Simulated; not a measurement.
**How well does each level of theory give the Born effective charge (magnitude) of zinc-blende AlP?**

Reference value: 2.28 e (measured, temperature not stated, not corrected to a static lattice, transverse charge, magnitude, our sources range from 2.15 to 2.28; as tabulated in Bennetto and Vanderbilt (1996), arXiv:mtrl-th/9601002).

Q: What do LDA, BLYP, PBE, PBEsol, revPBE, RPBE, PBE-D3(BJ) give, and how far is each from the reference?

A: 
```json
[
 {"level (code)": "LDA", "value (e)": "2.22", "cell (Å³/atom)": "20.05", "difference (%)": "-2.6"},
 {"level (code)": "BLYP", "value (e)": "2.27", "cell (Å³/atom)": "21.50", "difference (%)": "-0.4"},
 {"level (code)": "PBE", "value (e)": "2.25", "cell (Å³/atom)": "20.88", "difference (%)": "-1.3"},
 {"level (code)": "PBEsol", "value (e)": "2.23", "cell (Å³/atom)": "20.46", "difference (%)": "-2.2"},
 {"level (code)": "revPBE", "value (e)": "2.26", "cell (Å³/atom)": "21.19", "difference (%)": "-0.9"},
 {"level (code)": "RPBE", "value (e)": "2.26", "cell (Å³/atom)": "21.29", "difference (%)": "-0.9"},
 {"level (code)": "PBE-D3(BJ)", "value (e)": "2.23", "cell (Å³/atom)": "20.26", "difference (%)": "-2.2"}
]
```

Any of these levels can be the nearest once the reference is moved by up to 5.7 % (a margin picked here for doubts on the reference and the settings, and for temperature and zero-point motion) and values within 1.0 % count as equal. Within 10 %: LDA, BLYP, PBE, PBEsol, revPBE, RPBE, PBE-D3(BJ).

The measured value isn't corrected to a static lattice, so vibrations enter the comparison.  Each level is taken at its own relaxed cell. The program's density-functional and Hartree–Fock values are scalar-relativistic unless marked +SOC, with PAW data made under PBE.

Differences are worked out from the printed values.

The program is a quantum-chemistry and plane-wave code.
